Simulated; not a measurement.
# Data sheet: RuO2 (DFT)

RuO₂:
```yaml
crystal:
  lattice:
    - [4.46662, 0.00000, 0.00000]
    - [0.00000, 4.46662, 0.00000]
    - [0.00000, 0.00000, 3.09313]
  atoms:
    - { symbol: Ru, position: [0.50000, 0.50000, 0.50000] }
    - { symbol: Ru, position: [0.00000, 0.00000, 0.00000] }
    - { symbol: O, position: [0.80613, 0.19387, 0.50000] }
    - { symbol: O, position: [0.19387, 0.80613, 0.50000] }
    - { symbol: O, position: [0.30613, 0.30613, 0.00000] }
    - { symbol: O, position: [0.69387, 0.69387, 0.00000] }
```

Space group P4_2/mnm (No. 136), rutile; conventional cell a = b = 4.467 Å, c = 3.093 Å, α = β = γ = 90.00°.

Method: plane-wave PAW PBEsol. Structure relaxed to zero pressure with the same functional. Other levels are named where they apply.

**Cell and energy**

| Quantity | Result |
|---|---|
| Volume per atom | 10.28 Å³ |
| Density | 7.16 g/cm³ |
| Formation energy from the elements (no fitted shifts) | -1.06 eV/atom |

**Electronic structure**

| Quantity | Result |
|---|---|
| Electronic character | metallic (no gap) |
| Density of states at the Fermi level | 0.58 states/eV per atom (mean over ±0.08 eV) |
| Gap with spin–orbit coupling | none (metallic) |

**Mechanics**

| Property | Result |
|---|---|
| Bulk modulus (Birch–Murnaghan fit) | 277 GPa |
| Pressure derivative B′ | 4.7 |
| Elastic constants (relaxed ions, GPa) | C11 = 313, C12 = 267, C13 = 220, C33 = 569, C44 = 115, C66 = 235 |
| Mechanical stability | stable (all eigenvalues of C positive) |
| Hill bulk and shear moduli | 284 and 97.2 GPa |
| Young's modulus | 262 GPa |
| Poisson's ratio | 0.35 |
| Debye temperature from the elastic constants | 567 K |

**Phonons**

| Property | Value |
|---|---|
| Highest zone-centre frequency | 711 cm^-1 |
| Zone-centre stability | no imaginary mode at Γ |

Measured values beside these (the calculation is for a static lattice, so differences also hold thermal and zero-point effects unless the basis says static lattice):

```tsv
quantity	measured	PBEsol	basis and source
a (Å)	4.497	4.467	room temperature; as given in Zenji Hiroi, Progress in Solid State Chemistry (2015), arXiv:1503.02262
c (Å)	3.105	3.093	room temperature; as given in Zenji Hiroi, Progress in Solid State Chemistry (2015), arXiv:1503.02262
B₀ (GPa)	270	277	room temperature; as given in YANLING LI, ZHI ZENG, International Journal of Modern Physics C (2008), arXiv:0807.3251
ΔH_f (eV/atom)	-1.05	-1.06	room temperature; 298 K; as given in arXiv:1811.08952
```

The cell was relaxed with PBEsol under the symmetry of its start. The run is not spin-polarised. As this level gives no gap, shear constants depend on the k-mesh and smearing (Fermi–Dirac, 0.1 eV here). As this level gives no gap, phonon frequencies hold no LO–TO term and depend on the k-mesh and smearing (Fermi–Dirac, 0.1 eV here). The references are the lowest solids computed at this level, not always the standard phases (solids in place of the gases). Scalar-relativistic: spin–orbit coupling is off unless named, which matters more the heavier the elements.

Potentials: the earlier of the program's two PAW sets. The files were generated under PBE; for other functionals the program regenerates the frozen cores, and for LDA and PBEsol the local potential too.
